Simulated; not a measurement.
# Si2H6 (singlet): correlated methods under varied settings at distance Si1–H5 along a hydrogen transfer = 1.859 Å, part 2 of 2

Gaussian basis; the settings change from run to run. Earlier steps stand in the parts before.

**6. CCSD(T)/cc-pVDZ**

The input, in.yaml:

```yaml
crystal:
  periodic: [false, false, false]
  atoms:
    - {symbol: Si, position_ang: [-1.863856, 0.028327, 0.000001]}
    - {symbol: H, position_ang: [-2.358728, 1.428035, 0.000001]}
    - {symbol: H, position_ang: [-2.358727, -0.671527, 1.212184]}
    - {symbol: H, position_ang: [-2.358728, -0.671527, -1.212182]}
    - {symbol: H, position_ang: [-0.004856, 0.028327, 0.000000]}
    - {symbol: Si, position_ang: [1.935144, 0.028327, -0.000001]}
    - {symbol: H, position_ang: [2.547325, -0.845957, 1.090012]}
    - {symbol: H, position_ang: [2.547324, -0.845957, -1.090013]}
basis:
  gaussian: {orbitals: cc-pVDZ}
magnetization: {spin_polarized: false}
hamiltonian: {xc: {name: PBE0}}
correlation: {method: ccsd_t, electrons: outside_noble_gas}
output: {forces: true}
```

Started as:

```sh
dft run in.yaml --threads 1 --pin off --events-out ev --progress --plain --max-ram 2393MiB
```

Log:

```text
Functional definition: PBE0
  name "PBE0"
  cite "Adamo & Barone, J. Chem. Phys. 110, 6158 (1999) doi:10.1063/1.478522"
  cite "Perdew, Burke & Ernzerhof, Phys. Rev. Lett. 77, 3865 (1996) doi:10.1103/PhysRevLett.77.3865"
  parent pbe
  parameter a = 0.25
  parameter kappa = 0.804
  parameter beta = 0.06672455060314922
  exchange = (1 - a)*pbe_x(kappa = kappa, mu = beta*pi^2/3) + a*exact_x
  correlation = pbe_c(beta = beta)
626 factors; integrals over basis functions are off by at most 1.6e-3 eV
mean field evaluation 1: about -15842.1208 eV, gradient 8.8e0 eV
mean field evaluation 2: about -15842.2147 eV, gradient 8.5e0 eV
mean field evaluation 4: about -15842.5232 eV, gradient 1.5e0 eV
mean field evaluation 8: about -15842.5352 eV, gradient 2.6e-2 eV
mean field evaluation 16: about -15842.5352 eV, gradient 6.1e-6 eV
mean field -15842.53519269 eV, -582.2024298754 hartree, gradient 6.1e-6 eV, S^2 0.000000; 0 other end points of the search recorded, 0 dependent functions left out
10 core orbitals not correlated: weight in the atoms' cores, before any rotation towards them, 1.000 or more for the frozen orbitals, at most 0.000 for the correlated occupied ones
reference -15815.35668548 eV, -581.2036381577 hartree; 7, 7 occupied and 49, 49 virtual orbitals, 626 factors
second order -6.22962350 eV of doubles, -0.26127117 eV of singles
cycle   1  -7.41357501 eV  change   -9.3e-1 eV  update   8.0e-2
cycle   2  -7.74883002 eV  change   -3.4e-1 eV  update   3.1e-2
cycle   3  -7.81540179 eV  change   -6.7e-2 eV  update   1.2e-2
cycle   4  -7.81639359 eV  change   -9.9e-4 eV  update   5.3e-3
cycle   5  -7.81588648 eV  change    5.1e-4 eV  update   1.9e-3
cycle   6  -7.81541535 eV  change    4.7e-4 eV  update   8.5e-4
cycle   7  -7.81537218 eV  change    4.3e-5 eV  update   4.6e-4
cycle   8  -7.81542362 eV  change   -5.1e-5 eV  update   2.5e-4
cycle   9  -7.81535593 eV  change    6.8e-5 eV  update   1.2e-4
cycle  10  -7.81531928 eV  change    3.7e-5 eV  update   5.3e-5
cycle  11  -7.81533842 eV  change   -1.9e-5 eV  update   2.0e-5
cycle  12  -7.81534575 eV  change   -7.3e-6 eV  update   8.9e-6
cycle  13  -7.81535034 eV  change   -4.6e-6 eV  update   3.0e-6
perturbative correction -0.21896882 eV, -0.0080469559 hartree
the calculation of the forces begins
Total energy: -15823.39100465 eV, -581.4988939413 hartree
Atom 0 at    -1.863856     0.028327     0.000001 Å, force     1.701167    -0.267286     0.000000 eV/Å
Atom 1 at    -2.358728     1.428035     0.000001 Å, force     0.187799     0.156709    -0.000000 eV/Å
Atom 2 at    -2.358727    -0.671527     1.212184 Å, force     0.068599    -0.064471     0.122480 eV/Å
Atom 3 at    -2.358728    -0.671527    -1.212182 Å, force     0.068599    -0.064471    -0.122480 eV/Å
Atom 4 at    -0.004856     0.028327     0.000000 Å, force    -2.007056    -0.032844     0.000000 eV/Å
Atom 5 at     1.935144     0.028327    -0.000001 Å, force     0.642704     0.622668     0.000000 eV/Å
Atom 6 at     2.547325    -0.845957     1.090012 Å, force    -0.330907    -0.175153     0.208767 eV/Å
Atom 7 at     2.547324    -0.845957    -1.090013 Å, force    -0.330907    -0.175153    -0.208767 eV/Å
Dipole moment:    -0.312387     0.006718    -0.000000 e Å
```

Run time: 9 s. Hardware: 1 thread of Arm Neoverse V1, shared host.

From the report: correlation -8.0343 eV; T1 0.017; largest double amplitude 0.13. The orbitals are Kohn-Sham ones, so correlation energy and T1 don't compare with those on Hartree-Fock orbitals.

**7. HF/cc-pVDZ**

Edit in.yaml of step 6 so:

```diff
@@ -14,4 +14,3 @@
 magnetization: {spin_polarized: false}
-hamiltonian: {xc: {name: PBE0}}
-correlation: {method: ccsd_t, electrons: outside_noble_gas}
-output: {forces: true}
+hamiltonian: {xc: hf}
+output: {orbitals: {seedname: orbitals}}
```

The command is unchanged.

Log:

```text
Functional definition: HF
  name "HF"
  cite "Fock, Z. Phys. 61, 126 (1930) doi:10.1007/BF01340294"
  parent pbe
  exchange = exact_x
  correlation = 0
626 factors; integrals over basis functions are off by at most 1.6e-3 eV
mean field evaluation 1: about -15814.7963 eV, gradient 1.2e1 eV
mean field evaluation 2: about -15814.7987 eV, gradient 1.2e1 eV
mean field evaluation 4: about -15815.7909 eV, gradient 9.4e-1 eV
mean field evaluation 8: about -15815.7982 eV, gradient 1.8e-3 eV
mean field -15815.79818213 eV, -581.2198628601 hartree, gradient 6.9e-6 eV, S^2 0.000000; 0 other end points of the search recorded, 0 dependent functions left out
reference -15815.79818213 eV, -581.2198628601 hartree; 17, 17 occupied and 49, 49 virtual orbitals, 626 factors
Total energy: -15815.79818213 eV, -581.2198628601 hartree
```

It took 0.45 s on 1 thread of Arm Neoverse V1, shared host.

**8. MP2 on RHF/def2-SVP**

Edit in.yaml of step 7 so:

```diff
@@ -12,5 +12,5 @@
 basis:
-  gaussian: {orbitals: cc-pVDZ}
+  gaussian: {orbitals: def2-SVP}
 magnetization: {spin_polarized: false}
-hamiltonian: {xc: hf}
-output: {orbitals: {seedname: orbitals}}
+correlation: {method: mp2, electrons: outside_noble_gas}
+output: {forces: true}
```

Launched as before.

Log:

```text
Functional definition: HF
  name "HF"
  cite "Fock, Z. Phys. 61, 126 (1930) doi:10.1007/BF01340294"
  parent pbe
  exchange = exact_x
  correlation = 0
645 factors; integrals over basis functions are off by at most 1.7e-3 eV
mean field evaluation 1: about -15809.8257 eV, gradient 1.2e1 eV
mean field evaluation 2: about -15809.8261 eV, gradient 1.2e1 eV
mean field evaluation 4: about -15810.8071 eV, gradient 9.6e-1 eV
mean field evaluation 8: about -15810.8150 eV, gradient 2.1e-3 eV
mean field -15810.81495631 eV, -581.0367326893 hartree, gradient 2.2e-6 eV, S^2 0.000000; 0 other end points of the search recorded, 0 dependent functions left out; unrestricted orbitals would lower it
10 core orbitals not correlated: weight in the atoms' cores, before any rotation towards them, 1.000 or more for the frozen orbitals, at most 0.000 for the correlated occupied ones
reference -15810.81495631 eV, -581.0367326893 hartree; 7, 7 occupied and 49, 49 virtual orbitals, 645 factors
second order -5.81681847 eV of doubles, -0.00000000 eV of singles
the calculation of the forces begins
mean field evaluation 16: about -15810.8148 eV, gradient 7.8e-3 eV
Total energy: -15816.63177479 eV, -581.2504968253 hartree
Atom 0 at    -1.863856     0.028327     0.000001 Å, force     1.811760    -0.274137     0.000000 eV/Å
Atom 1 at    -2.358728     1.428035     0.000001 Å, force     0.273541    -0.038253     0.000000 eV/Å
Atom 2 at    -2.358727    -0.671527     1.212184 Å, force     0.148531     0.029295    -0.041799 eV/Å
Atom 3 at    -2.358728    -0.671527    -1.212182 Å, force     0.148531     0.029295     0.041799 eV/Å
Atom 4 at    -0.004856     0.028327     0.000000 Å, force    -2.367627    -0.045737    -0.000000 eV/Å
Atom 5 at     1.935144     0.028327    -0.000001 Å, force     0.898512     0.412962    -0.000000 eV/Å
Atom 6 at     2.547325    -0.845957     1.090012 Å, force    -0.456624    -0.056713     0.021980 eV/Å
Atom 7 at     2.547324    -0.845957    -1.090013 Å, force    -0.456624    -0.056713    -0.021980 eV/Å
Dipole moment:    -0.343450    -0.026220     0.000000 e Å
```

Wall time 0.99 s (1 thread of Arm Neoverse V1, shared host).

**9. CCSDT on RHF/6-31G***

Edit in.yaml of step 8 so:

```diff
@@ -12,5 +12,5 @@
 basis:
-  gaussian: {orbitals: def2-SVP}
+  gaussian: {orbitals: "6-31G*"}
 magnetization: {spin_polarized: false}
-correlation: {method: mp2, electrons: outside_noble_gas}
+correlation: {method: ccsdt, electrons: outside_noble_gas}
 output: {forces: true}
```

Same command.

Log:

```text
Functional definition: HF
  name "HF"
  cite "Fock, Z. Phys. 61, 126 (1930) doi:10.1007/BF01340294"
  parent pbe
  exchange = exact_x
  correlation = 0
953 factors; integrals over basis functions are off by at most 2.2e-7 eV
mean field evaluation 1: about -15813.7942 eV, gradient 1.2e1 eV
mean field evaluation 2: about -15813.8324 eV, gradient 1.2e1 eV
mean field evaluation 4: about -15814.7527 eV, gradient 9.3e-1 eV
mean field evaluation 8: about -15814.7602 eV, gradient 1.1e-3 eV
mean field evaluation 16: about -15814.7600 eV, gradient 7.6e-2 eV
mean field -15814.76015337 eV, -581.1817160069 hartree, gradient 3.3e-6 eV, S^2 0.000000; 0 other end points of the search recorded, 0 dependent functions left out; unrestricted orbitals would lower it
10 core orbitals not correlated: weight in the atoms' cores, before any rotation towards them, 1.000 or more for the frozen orbitals, at most 0.000 for the correlated occupied ones
reference -15814.76015337 eV, -581.1817160069 hartree; 7, 7 occupied and 33, 33 virtual orbitals, 953 factors
second order -4.36600245 eV of doubles, -0.00000000 eV of singles
cycle   1  -5.25990380 eV  change   -8.9e-1 eV  update   9.5e-2
cycle   2  -5.80952678 eV  change   -5.5e-1 eV  update   4.6e-2
cycle   3  -5.91015835 eV  change   -1.0e-1 eV  update   2.2e-2
cycle   4  -5.92483212 eV  change   -1.5e-2 eV  update   1.2e-2
cycle   5  -5.92790329 eV  change   -3.1e-3 eV  update   6.6e-3
cycle   6  -5.92731182 eV  change    5.9e-4 eV  update   3.6e-3
cycle   7  -5.92795252 eV  change   -6.4e-4 eV  update   1.6e-3
cycle   8  -5.92900663 eV  change   -1.1e-3 eV  update   7.5e-4
cycle   9  -5.92906620 eV  change   -6.0e-5 eV  update   3.4e-4
cycle  10  -5.92875211 eV  change    3.1e-4 eV  update   2.0e-4
cycle  11  -5.92864630 eV  change    1.1e-4 eV  update   1.1e-4
cycle  12  -5.92870128 eV  change   -5.5e-5 eV  update   5.2e-5
cycle  13  -5.92875325 eV  change   -5.2e-5 eV  update   2.5e-5
cycle  14  -5.92878332 eV  change   -3.0e-5 eV  update   1.1e-5
cycle  15  -5.92878619 eV  change   -2.9e-6 eV  update   4.6e-6
cycle  16  -5.92878471 eV  change    1.5e-6 eV  update   2.5e-6
cycle  17  -5.92878438 eV  change    3.3e-7 eV  update   1.4e-6
cycle  18  -5.92878477 eV  change   -3.9e-7 eV  update   9.1e-7
cycle  19  -5.92878558 eV  change   -8.1e-7 eV  update   5.4e-7
the calculation of the forces begins
Total energy: -15820.68893895 eV, -581.3995948582 hartree
Atom 0 at    -1.863856     0.028327     0.000001 Å, force     1.649590    -0.240640    -0.000000 eV/Å
Atom 1 at    -2.358728     1.428035     0.000001 Å, force     0.173514     0.156062     0.000000 eV/Å
Atom 2 at    -2.358727    -0.671527     1.212184 Å, force     0.056605    -0.069467     0.126148 eV/Å
Atom 3 at    -2.358728    -0.671527    -1.212182 Å, force     0.056605    -0.069467    -0.126148 eV/Å
Atom 4 at    -0.004856     0.028327     0.000000 Å, force    -1.944998    -0.060226    -0.000000 eV/Å
Atom 5 at     1.935144     0.028327    -0.000001 Å, force     0.695320     0.599859     0.000000 eV/Å
Atom 6 at     2.547325    -0.845957     1.090012 Å, force    -0.343319    -0.158061     0.189401 eV/Å
Atom 7 at     2.547324    -0.845957    -1.090013 Å, force    -0.343318    -0.158061    -0.189401 eV/Å
Dipole moment:    -0.304427    -0.045453    -0.000000 e Å
```

Run time: 54 s. Hardware: 1 thread of Arm Neoverse V1, shared host; peak memory 0.41 GiB.

From the report: correlation -5.9288 eV; T1 0.021; largest double amplitude 0.16.

**10. All runs side by side**

```tsv
level	correlated	functions	energy (eV)	time
CISD/6-31G*	outside noble gas	50	-15819.9235	1.3 s
HF/cc-pVDZ		66	-15815.7982	2.5 s
CCSD(T) on RHF/cc-pVDZ	outside noble gas	66	-15823.4603	4.7 s
CCSD(T) on UHF/def2-mTZVP (beside a point charge, relativity set)	outside noble gas	62	-15851.1777	15 s
CCSD(T)/cc-pVDZ (on PBE0 orbitals)	outside noble gas	66	-15823.3910	9 s
HF/cc-pVDZ		66	-15815.7982	0.45 s
MP2 on RHF/def2-SVP	outside noble gas	66	-15816.6318	0.99 s
CCSDT on RHF/6-31G*	outside noble gas	50	-15820.6889	54 s
```

**11. Results**

The summary covers parts 1 to 2.

| quantity | value |
| --- | --- |
| runs | 8 |
| quickest | HF/cc-pVDZ, 0.45 s |
| slowest | CCSDT on RHF/6-31G*, 54 s |

Total energies in different bases, with other cores or another treatment of relativity can't be set against each other. CCSDT on RHF/6-31G* took 119 times as long as HF/cc-pVDZ; the jobs differ in more than the method.
